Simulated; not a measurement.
**BH₂ (quartet): one geometry, many settings**

Aim: run BH₂ (quartet) at one geometry under a spread of methods and options, and see what each costs and gives.

The runs use an electronic-structure code, Gaussian basis; the settings change from run to run.

19 further runs of the same task are left out: 2 for a known fault of the program, 5 that didn't finish, 12 set aside as unsound or not needed.

### 1 The geometry

The geometry is a PBE0/def2-TZVP stationary point (not a proven minimum) of the parent state, kept for this charge and spin.

3 atoms, charge 0, spin multiplicity 4.

Atoms are counted from 1 here; the program's logs count them from 0.

Bond lengths: B1–H2 1.291 Å, B1–H3 1.291 Å. Angles: H2–B1–H3 66.8°.

### 2 CCSD on UHF/def2-SVPD

Input file in.yaml:

```yaml
crystal:
  periodic: [false, false, false]
  atoms:
    - {symbol: B, position_ang: [0.000000, 0.000000, -0.169375]}
    - {symbol: H, position_ang: [0.000000, 0.710556, 0.908347]}
    - {symbol: H, position_ang: [0.000000, -0.710556, 0.908347]}
basis:
  gaussian: {orbitals: def2-SVPD}
magnetization: {spin_polarized: true, initial_magnetization: 3}
correlation: {method: ccsd, electrons: all}
accuracy: high
```

Command:

```bash
$ dft run in.yaml --threads 1 --pin off --events-out ev --progress --plain --max-ram 2393MiB
```

What it wrote (excerpt; [...] marks lines left out):

```text
Functional definition: HF
  name "HF"
  cite "Fock, Z. Phys. 61, 126 (1930) doi:10.1007/BF01340294"
  parent pbe
[...]
697 factors; integrals over basis functions are off by at most 2.5e-9 eV
[...]
mean field -696.71375773 eV, -25.6037583470 hartree, gradient 1.4e-8 eV, S^2 3.754468; 0 other end points of the search recorded, 0 dependent functions left out
reference -696.71375773 eV, -25.6037583470 hartree; 5, 2 occupied and 31, 34 virtual orbitals, 697 factors
second order -1.68238553 eV of doubles, -0.00000000 eV of singles
cycle   1  -2.00652493 eV  change   -3.2e-1 eV  update   4.5e-2
[...]
cycle  19  -2.14438735 eV  change  -1.9e-10 eV  update  2.9e-10
Total energy: -698.85814508 eV, -25.6825631287 hartree
```

Run time: 0.78 s. Hardware: 1 thread of Arm Neoverse V1, shared host.

From the report: ⟨S²⟩ of the determinant 3.754 (pure quartet: 3.75); correlation -2.1444 eV; T1 0.013; largest double amplitude 0.05.

### 3 CCSD(T)/6-31G*

Input file in.yaml:

```yaml
crystal:
  periodic: [false, false, false]
  atoms:
    - {symbol: B, position_ang: [0.000000, 0.000000, -0.169375]}
    - {symbol: H, position_ang: [0.000000, 0.710556, 0.908347]}
    - {symbol: H, position_ang: [0.000000, -0.710556, 0.908347]}
basis:
  gaussian: {orbitals: "6-31G*"}
magnetization: {spin_polarized: false, initial_magnetization: 3}
hamiltonian: {xc: {name: B3LYP}}
correlation: {method: ccsd_t, electrons: valence}
scf: {omitted_lower_state_checks: [cluster_reference]}
```

The command is unchanged.

What it wrote (excerpt; [...] marks lines left out):

```text
Functional definition: B3LYP
  name "B3LYP"
  cite "Stephens, Devlin, Chabalowski & Frisch, J. Phys. Chem. 98, 11623 (1994) doi:10.1021/j100096a001"
  cite "Becke, Phys. Rev. A 38, 3098 (1988) doi:10.1103/PhysRevA.38.3098"
  cite "Lee, Yang & Parr, Phys. Rev. B 37, 785 (1988) doi:10.1103/PhysRevB.37.785"
  cite "Vosko, Wilk & Nusair, Can. J. Phys. 58, 1200 (1980) doi:10.1139/p80-159"
[...]
203 factors; integrals over basis functions are off by at most 7.7e-4 eV
[...]
mean field -701.50635279 eV, -25.7798829669 hartree, gradient 5.8e-7 eV, S^2 3.750000; 0 other end points of the search recorded, 0 dependent functions left out
1 core orbitals not correlated: weight in the atoms' cores, before any rotation towards them, 1.000 or more for the frozen orbitals, at most 0.000 for the correlated occupied ones
reference -696.84263858 eV, -25.6084946309 hartree; 4, 1 occupied and 14, 17 virtual orbitals, 203 factors
second order -1.31642733 eV of doubles, -0.07349572 eV of singles
cycle   1  -1.65327164 eV  change   -2.6e-1 eV  update   4.0e-2
[...]
cycle   9  -1.77070068 eV  change   -3.5e-6 eV  update   1.5e-6
perturbative correction -0.03095497 eV, -0.0011375740 hartree
Total energy: -698.64429422 eV, -25.6747042545 hartree
Checks for a lower state left out: cluster_reference
```

It took 0.48 s on 1 thread of Arm Neoverse V1, shared host.

From the report: correlation -1.8017 eV; T1 0.011; largest double amplitude 0.08. The orbitals are Kohn-Sham ones, so correlation energy and T1 don't compare with those on Hartree-Fock orbitals.

### 4 BCCD(T) on UHF/STO-3G

Input file in.yaml:

```yaml
crystal:
  periodic: [false, false, false]
  atoms:
    - {symbol: B, position_ang: [0.000000, 0.000000, -0.169375]}
    - {symbol: H, position_ang: [0.000000, 0.710556, 0.908347]}
    - {symbol: H, position_ang: [0.000000, -0.710556, 0.908347]}
basis:
  gaussian: {orbitals: STO-3G, point_charges: [{charge: 0.50, position_ang: [4.383, 0.708, -0.730]}]}
magnetization: {spin_polarized: true, initial_magnetization: 3}
correlation: {method: bccd_t, electrons: valence, diis_vectors: 1}
scf: {lower_state_search: off}
```

Launched as before.

What it wrote (excerpt; [...] marks lines left out):

```text
Functional definition: HF
  name "HF"
  cite "Fock, Z. Phys. 61, 126 (1930) doi:10.1007/BF01340294"
  parent pbe
[...]
85 factors; integrals over basis functions are off by at most 1.2e-5 eV
[...]
mean field -686.50300159 eV, -25.2285199799 hartree, gradient 2.2e-6 eV, S^2 3.751330; 0 other end points of the search recorded, 0 dependent functions left out
1 core orbitals not correlated: weight in the atoms' cores, before any rotation towards them, 1.000 or more for the frozen orbitals, at most 0.000 for the correlated occupied ones
reference -686.50300159 eV, -25.2285199799 hartree; 4, 1 occupied and 2, 5 virtual orbitals, 85 factors
second order -0.49393020 eV of doubles, -0.00000000 eV of singles
cycle   1  -0.70067030 eV  change   -2.1e-1 eV  update   4.3e-2
[...]
cycle   9  -0.86619511 eV  change    2.1e-6 eV  update   5.9e-6
perturbative correction -0.00662521 eV, -0.0002434721 hartree
Total energy: -687.37582191 eV, -25.2605955352 hartree
Checks for a lower state left out: stability, starts, cluster_reference, orbital_swaps, neighbouring_geometries, increment
```

Wall time 0.09 s (1 thread of Arm Neoverse V1, shared host).

From the report: ⟨S²⟩ of the determinant 3.751 (pure quartet: 3.75); correlation -0.8728 eV; largest double amplitude 0.10.

### 5 NEVPT2(5,8)/6-31G

Input file in.yaml:

```yaml
crystal:
  periodic: [false, false, false]
  atoms:
    - {symbol: B, position_ang: [0.000000, 0.000000, -0.169375]}
    - {symbol: H, position_ang: [0.000000, 0.710556, 0.908347]}
    - {symbol: H, position_ang: [0.000000, -0.710556, 0.908347]}
basis:
  gaussian: {orbitals: 6-31G, fitting: {mean_field: def2-universal-jkfit}}
magnetization: {spin_polarized: false, initial_magnetization: 3}
correlation: {method: sc_nevpt2, electrons: all, active_space: {window: {electrons: 5, orbitals: 8}}}
output: {forces: true}
```

The command is unchanged.

What it wrote (excerpt; [...] marks lines left out):

```text
Functional definition: HF
  name "HF"
  cite "Fock, Z. Phys. 61, 126 (1930) doi:10.1007/BF01340294"
  parent pbe
[...]
111 factors; integrals over basis functions are off by at most 7.4e-2 eV
[...]
mean field -696.65847849 eV, -25.6017268724 hartree, gradient 1.5e-6 eV, S^2 3.750000; 0 other end points of the search recorded, 0 dependent functions left out
reference -696.65847849 eV, -25.6017268724 hartree; 5, 2 occupied and 8, 11 virtual orbitals, 111 factors
state -697.67478974 eV, -25.6390756219 hartree
state -697.67478974 eV, -25.6390756219 hartree; corrected -697.90935091 eV, -25.6476955861 hartree
[...]
WARN: the results are in doubt because the forces break the atoms' symmetry
Total energy: -697.90935091 eV, -25.6476955861 hartree
Atom 0 at     0.000000     0.000000    -0.169375 Å, force     0.000000    -0.046015    -0.071736 eV/Å
Atom 1 at     0.000000     0.710556     0.908347 Å, force    -0.000000    -0.015924     0.070764 eV/Å
Atom 2 at     0.000000    -0.710556     0.908347 Å, force    -0.000000     0.061939     0.000972 eV/Å
Dipole moment:    -0.000000     0.003406     0.275008 e Å
In doubt: the forces break the atoms' symmetry
```

It took 4.2 s on 1 thread of Arm Neoverse V1, shared host.

From the report: 300 determinants; active occupations 1.96, 1.00, 1.00, 0.99, 0.02, 0.02, 0.00, 0.00. The program marks this result as in doubt; its last lines say why.

### 6 CCSDT(Q) on ROHF/def2-SVPD

Input file in.yaml:

```yaml
crystal:
  periodic: [false, false, false]
  atoms:
    - {symbol: B, position_ang: [0.000000, 0.000000, -0.169375]}
    - {symbol: H, position_ang: [0.000000, 0.710556, 0.908347]}
    - {symbol: H, position_ang: [0.000000, -0.710556, 0.908347]}
basis:
  gaussian: {orbitals: def2-SVPD}
magnetization: {spin_polarized: false, initial_magnetization: 3}
correlation: {method: ccsdt_q, electrons: valence}
output: {forces: true}
```

Same command.

What it wrote (excerpt; [...] marks lines left out):

```text
Functional definition: HF
  name "HF"
  cite "Fock, Z. Phys. 61, 126 (1930) doi:10.1007/BF01340294"
  parent pbe
[...]
617 factors; integrals over basis functions are off by at most 2.0e-7 eV
[...]
mean field -696.65133493 eV, -25.6014643516 hartree, gradient 2.0e-6 eV, S^2 3.750000; 0 other end points of the search recorded, 0 dependent functions left out
1 core orbitals not correlated: weight in the atoms' cores, before any rotation towards them, 1.000 or more for the frozen orbitals, at most 0.000 for the correlated occupied ones
reference -696.65133493 eV, -25.6014643516 hartree; 4, 1 occupied and 31, 34 virtual orbitals, 617 factors
second order -1.66720039 eV of doubles, -0.04144000 eV of singles
cycle   1  -2.02997813 eV  change   -3.2e-1 eV  update   4.6e-2
[...]
cycle  13  -2.21948499 eV  change    3.7e-7 eV  update   1.6e-7
perturbative correction -0.00111693 eV, -0.0000410463 hartree
[...]
Total energy: -698.87193685 eV, -25.6830699667 hartree
Atom 0 at     0.000000     0.000000    -0.169375 Å, force     0.000000     0.000000     0.136433 eV/Å
Atom 1 at     0.000000     0.710556     0.908347 Å, force    -0.000000    -0.434178    -0.068216 eV/Å
Atom 2 at     0.000000    -0.710556     0.908347 Å, force    -0.000000     0.434178    -0.068216 eV/Å
Dipole moment:     0.000000    -0.000000     0.244218 e Å
```

Run time: 20 s. Hardware: 1 thread of Arm Neoverse V1, shared host; peak memory 0.42 GiB.

From the report: correlation -2.2206 eV; T1 0.016; largest double amplitude 0.06.

### 7 The runs in one table

 † marks a result that the program doubts.

```tsv
level	correlated	functions	energy (eV)	time
CCSD on UHF/def2-SVPD	all	36	-698.8581	0.78 s
CCSD(T)/6-31G* (on B3LYP orbitals)	valence	19	-698.6443	0.48 s
BCCD(T) on UHF/STO-3G (beside a point charge)	valence	7	-687.3758	0.09 s
NEVPT2(5,8)/6-31G †	all	13	-697.9094	4.2 s
CCSDT(Q) on ROHF/def2-SVPD	valence	36	-698.8719	20 s
```

### 8 Summary of results

| quantity | value |
| --- | --- |
| runs | 5 |
| quickest | BCCD(T) on UHF/STO-3G (beside a point charge), 0.09 s |
| slowest | CCSDT(Q) on ROHF/def2-SVPD, 20 s |

What this shows: Total energies in different bases, with other cores or another treatment of relativity can't be set against each other. CCSDT(Q) on ROHF/def2-SVPD took 222 times as long as BCCD(T) on UHF/STO-3G (beside a point charge); the jobs differ in more than the method.
